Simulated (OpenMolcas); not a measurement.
# H2S (SMILES S): HF/ANO-RCC-VDZP (DKH8)

Aim: the vertical ionisation energy of H2S at HF/ANO-RCC-VDZP (DKH8), from 2 runs. 

The results are computed with OpenMolcas 26.06.

**The experiment to reproduce.**

NIST CCCBDB quotes, for the gas: vertical ionisation energy 10.5 eV; dipole moment 0.97 D.

How close the calculation comes is told below.

## 1. The molecule

H2S has 3 atoms, charge 0, and is taken as a singlet. As SMILES, `S`. The shape is that of a PBE0-D4/def2-TZVP optimisation.

Bond lengths: S1–H2 1.341 Å, S1–H3 1.341 Å. Angles: H2–S1–H3 92.3°.

## 2. A single-point energy at HF/ANO-RCC-VDZP (DKH8)

Contents of mol.xyz:

```xyz
3

S      0.495500    -0.280600     0.243900
H      0.097900     0.997700     0.162400
H     -0.593400    -0.717100    -0.406300
```

Contents of job.input:

```
>>> EXPORT MOLCAS_PRINT=2

&GATEWAY
  COORD=mol.xyz
  BASIS=ANO-RCC-VDZP
  GROUP=NoSym

&SEWARD
  RELATIVISTIC=R08O02
  EXPERT

&SCF
  PRORBITALS=1 1
```

Command:

```sh
$ export MOLCAS_MEM=1860
$ pymolcas job.input > job.log
```

What it wrote:

```text
--- Start Module: gateway ---
[...]
--- Stop Module: gateway /rc=_RC_ALL_IS_WELL_ ---
--- Start Module: seward ---
[...]
 ###    WARNING:  EXPERT option is ON!                                       ###
 ###############################################################################
               SEWARD will generate:
[...]
      Basis functions           28
--- Stop Module: seward /rc=_RC_ALL_IS_WELL_ ---
[...]
--- Start Module: scf ---
[...]
       Convergence after   9 Iterations
[...]
::    Total SCF energy                               -399.7955394422
[...]
      Total spin, S                                     0.0000000000
[...]
      Total electronic charge=   18.000000
      Total            charge=   -0.000000
[...]
      Dipole Moment (debye):
      Origin of the operator (angstrom)=    0.4514   -0.2556    0.2222
                   X= -8.7337E-01               Y=  4.9462E-01               Z= -4.2990E-01           Total=  1.0919E+00
      Quadrupole Moment (debye*angstrom):
[...]
--- Stop Module: scf /rc=_RC_ALL_IS_WELL_ ---
[...]
```

Run time: 2.2 s. Hardware: 1 thread of Arm Neoverse V2, shared host; peak memory 0.38 GiB.

## 3. The doublet cation

mol.xyz is that of step 2.

Contents of job.inp:

```
&GATEWAY
  Coord = mol.xyz
  Basis = ANO-RCC-VDZP
  Group = NoSym

&SEWARD
  Relativistic = R08O02
  Expert

&SCF
  UHF
  Charge = 1
  Spin = 2
  PrOrbitals = 1 1
```

Command:

```sh
$ export MOLCAS_MEM=1860
$ pymolcas job.inp > job.log
```

What it wrote:

```text
--- Start Module: gateway ---
[...]
--- Stop Module: gateway /rc=_RC_ALL_IS_WELL_ ---
--- Start Module: seward ---
[...]
 ###    WARNING:  EXPERT option is ON!                                       ###
 ###############################################################################
               SEWARD will generate:
[...]
      Basis functions           28
--- Stop Module: seward /rc=_RC_ALL_IS_WELL_ ---
[...]
--- Start Module: scf ---
[...]
       Convergence after  14 Iterations
[...]
::    Total SCF energy                               -399.4571735149
[...]
      Total spin, S                                     0.5072971284
[...]
      Total electronic charge=   17.000000
      Total            charge=    1.000000
[...]
      Dipole Moment (debye):
      Origin of the operator (angstrom)=    0.4514   -0.2556    0.2222
                   X= -1.2704E+00               Y=  7.1938E-01               Z= -6.2535E-01           Total=  1.5882E+00
      Center of Charge (angstrom)
[...]
--- Stop Module: scf /rc=_RC_ALL_IS_WELL_ ---
[...]
```

Run time: 2.4 s. Hardware: 1 thread of Arm Neoverse V2, shared host; peak memory 0.38 GiB.

## 4. Results

Level: HF/ANO-RCC-VDZP (DKH8).

| quantity | value |
| --- | --- |
| singlet H2S: total energy | -399.79554 Eh |
| singlet H2S: dipole moment | 1.09 D |
| singlet H2S: HOMO energy | -10.42 eV |
| singlet H2S: LUMO energy | 2.15 eV |
| singlet H2S: HOMO–LUMO gap | 12.57 eV |
| doublet cation: total energy | -399.45717 Eh |
| doublet cation: HOMO energy (highest over α and β) | -21.99 eV |
| doublet cation: LUMO energy (lowest over α and β) | -8.20 eV |
| doublet cation: ⟨S²⟩ | 0.765 |
| vertical ionisation energy (to the doublet cation) | 9.207 eV |

Removing an electron at fixed nuclei costs 9.21 eV (212 kcal/mol). The negative HOMO energy of the first species, 10.42 eV, lies 1.21 eV above that difference. The measured vertical value is 10.50 eV (NIST CCCBDB): this level is 1.29 eV (12 %) too low. Mulliken charges (singlet H2S) run from -0.07 on S1 to +0.03 on H2. At HF/ANO-RCC-VDZP: Experiment gives 0.97 D for the dipole moment (NIST CCCBDB), so the computed value is 0.12 D (13 %) too high.
